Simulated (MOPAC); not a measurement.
Input for MOPAC: PM6 on CH2O2 (SMILES O=CO), a point of a bond scan (R = 1.069 Å).

```
PM6 1SCF PRECISE CHARGE=0 THREADS=1
CH2O2

O     -0.61348862 1     0.97602168 1     0.15784499 1
C     -0.37364633 1    -0.18996972 1     0.03505430 1
O      0.84795257 1    -0.71189604 1    -0.16855699 1
H     -1.11669459 1    -0.99665294 1     0.07136674 1
H      1.54635180 1     0.09700239 1    -0.19874045 1
```

Output:

```
*******************************************************************************
 **                                                                           **
 **                              MOPAC v23.2.5                                **
 **                                                                           **
 *******************************************************************************
 ** MOPAC's Digital Object Identifier: https://doi.org/10.5281/zenodo.6511958 **
 **                                                                           **
 ** Please cite the open-source release paper for use of this MOPAC version:  **
 ** J. E. Moussa and J. J. P. Stewart (2026)                                  **
 ** MOPAC: An open-source semiempirical molecular orbital program             **
 ** J. Open Source Softw., 11(119), 8025, https://doi.org/10.21105/joss.08025 **
 *******************************************************************************

                              PM6 CALCULATION RESULTS

 *******************************************************************************
 *  PM6        - The PM6 Hamiltonian to be used
 *
 *
 *
 *                 CHARGE ON SYSTEM = 0
 *
 *
 *
 *  PRECISE    - TIGHTER CRITERIA TO BE USED
 *  1SCF       - DO 1 SCF AND THEN STOP
 *  THREADS=1  - MULTI-THREADING NOT USED
 *  T=         - A TIME OF 172800.0 SECONDS REQUESTED
 *  DUMP=N     - RESTART FILE WRITTEN EVERY 7200.0 SECONDS REQUESTED
 *******************************************************************************
PM6 1SCF PRECISE CHARGE=0 THREADS=1
 CH2O2

   ATOM   CHEMICAL          X               Y               Z
  NUMBER   SYMBOL      (ANGSTROMS)     (ANGSTROMS)     (ANGSTROMS)

     1       O         -0.61348862  *   0.97602168  *   0.15784499  *
     2       C         -0.37364633  *  -0.18996972  *   0.03505430  *
     3       O          0.84795257  *  -0.71189604  *  -0.16855699  *
     4       H         -1.11669459  *  -0.99665294  *   0.07136674  *
     5       H          1.54635180  *   0.09700239  *  -0.19874045  *



          CARTESIAN COORDINATES

    NO.       ATOM           X           Y           Z

     1         O         -0.6135      0.9760      0.1578
     2         C         -0.3736     -0.1900      0.0351
     3         O          0.8480     -0.7119     -0.1686
     4         H         -1.1167     -0.9967      0.0714
     5         H          1.5464      0.0970     -0.1987

 General Reference for PM6:
 "Optimization of Parameters for Semiempirical Methods V: Modification of NDDO Approximations
 and Application to 70 Elements", J. J. P. Stewart, J. Mol. Mod., 13, 1173-1213 (2007)
 URL: https://link.springer.com/article/10.1007/s00894-007-0233-4

           Empirical Formula: C H2 O2  =     5 atoms



      MOLECULAR POINT GROUP   :   Cs


      RHF CALCULATION, NO. OF DOUBLY OCCUPIED LEVELS = 9


 -------------------------------------------------------------------------------
 PM6 1SCF PRECISE CHARGE=0 THREADS=1
 CH2O2



     1SCF WAS SPECIFIED, SO BFGS WAS NOT USED
     SCF FIELD WAS ACHIEVED


                              PM6 CALCULATION
                                                       MOPAC v23.2.5 Linux




          FINAL HEAT OF FORMATION =        -85.29810 KCAL/MOL =    -356.88725 KJ/MOL


          COSMO AREA              =         71.91 SQUARE ANGSTROMS
          COSMO VOLUME            =         53.14 CUBIC ANGSTROMS

          IONIZATION POTENTIAL    =         11.461204 EV
          HOMO LUMO ENERGIES (EV) =        -11.461  0.274
          NO. OF FILLED LEVELS    =          9
          MOLECULAR WEIGHT        =         46.0256         POINT GROUP:  Cs

          MOLECULAR DIMENSIONS (Angstroms)

            Atom       Atom       Distance
            H     5    H     4     2.89151
            O     3    O     1     2.13230
            O     1    C     2     0.00000


          SCF CALCULATIONS        =          1





   ATOM   CHEMICAL          X               Y               Z
  NUMBER   SYMBOL      (ANGSTROMS)     (ANGSTROMS)     (ANGSTROMS)

     1       O         -0.61348862  *   0.97602168  *   0.15784499  *
     2       C         -0.37364633  *  -0.18996972  *   0.03505430  *
     3       O          0.84795257  *  -0.71189604  *  -0.16855699  *
     4       H         -1.11669459  *  -0.99665294  *   0.07136674  *
     5       H          1.54635180  *   0.09700239  *  -0.19874045  *

                             CARTESIAN COORDINATES

   1    O       -0.613488620     0.976021680     0.157844990
   2    C       -0.373646330    -0.189969720     0.035054300
   3    O        0.847952570    -0.711896040    -0.168556990
   4    H       -1.116694590    -0.996652940     0.071366740
   5    H        1.546351800     0.097002390    -0.198740450


           Empirical Formula: C H2 O2  =     5 atoms



      MOLECULAR POINT GROUP   :   Cs


                  EIGENVALUES
 -32.86249 -31.20149 -23.88924 -17.99359 -17.75758 -16.30325 -14.16980 -12.52134
 -11.46120   0.27426   1.79781   3.42309   3.84120   4.53360


              NET ATOMIC CHARGES AND DIPOLE CONTRIBUTIONS

  ATOM NO.   TYPE          CHARGE      No. of ELECS.   s-Pop       p-Pop
    1          O          -0.495923        6.4959     1.84484     4.65108
    2          C           0.489353        3.5106     1.11770     2.39294
    3          O          -0.487519        6.4875     1.83896     4.64856
    4          H           0.145917        0.8541     0.85408
    5          H           0.348171        0.6518     0.65183
 DIPOLE           X         Y         Z       TOTAL
 POINT-CHG.     0.401    -1.641    -0.181     1.699
 HYBRID         0.351     0.369    -0.018     0.510
 SUM            0.752    -1.271    -0.199     1.490


          ATOMIC ORBITAL ELECTRON POPULATIONS

     Atom    s        px        py        pz
    1  O   1.84484   1.81112   1.34192   1.49804
    2  C   1.11770   0.83041   0.88040   0.68214
    3  O   1.83896   1.33747   1.49744   1.81365
    4  H   0.85408
    5  H   0.65183

 **********************
 *                    *
 * JOB ENDED NORMALLY *
 *                    *
 **********************




 == MOPAC DONE ==
```

The run finished.

Cost: roughly 0.010 core-seconds.
